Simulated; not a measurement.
System: MgSiN2 (Pna2₁, No. 33). Method: HSE06 (PAW).

Run with plane-wave cutoff 500 eV, 4×4×4 k mesh, gaussian smearing 0.02 eV, scalar-relativistic PAW data made under PBE.

Cell (relaxed with r²SCAN):

```cif
data_Mg4N8Si4
_chemical_formula_sum 'Mg4 Si4 N8'
_space_group_name_H-M_alt 'Pna21'
_space_group_IT_number 33
_space_group_name_Hall 'P 2c -2n'
_cell_length_a 5.27154
_cell_length_b 6.45401
_cell_length_c 4.98447
_cell_angle_alpha 90.000
_cell_angle_beta 90.000
_cell_angle_gamma 90.000
loop_
_space_group_symop_operation_xyz
  'x, y, z'
  '-x, -y, z+1/2'
  '-x+1/2, y+1/2, z+1/2'
  'x+1/2, -y+1/2, z'
loop_
_atom_site_label
_atom_site_type_symbol
_atom_site_symmetry_multiplicity
_atom_site_Wyckoff_symbol
_atom_site_fract_x
_atom_site_fract_y
_atom_site_fract_z
_atom_site_occupancy
Mg1 Mg 4 a 0.41534 0.12276 0.48774 1
Si1 Si 4 a 0.07012 0.12545 0.00022 1
N1 N 4 a 0.10937 0.65569 0.41076 1
N2 N 4 a 0.04831 0.09530 0.34730 1
```

Task: Predict the band gap.

Result: 
* **band gap**: 5.53 eV (on the SCF k mesh)

Measured, for comparison: band gap 5.6 ± 0.2 eV (room temperature, no zero-point or thermal correction, soft X-ray absorption and emission; as tabulated in Fang (2021), arXiv:2108.07545).

Note: cell and atoms aren't relaxed at this level (largest force component 0.02 eV/Å, pressure -0.6 GPa).

The computed numbers hold no vibrational or temperature effects.

It cost roughly 11 core-minutes of CPU time.

The program is an electronic-structure code.
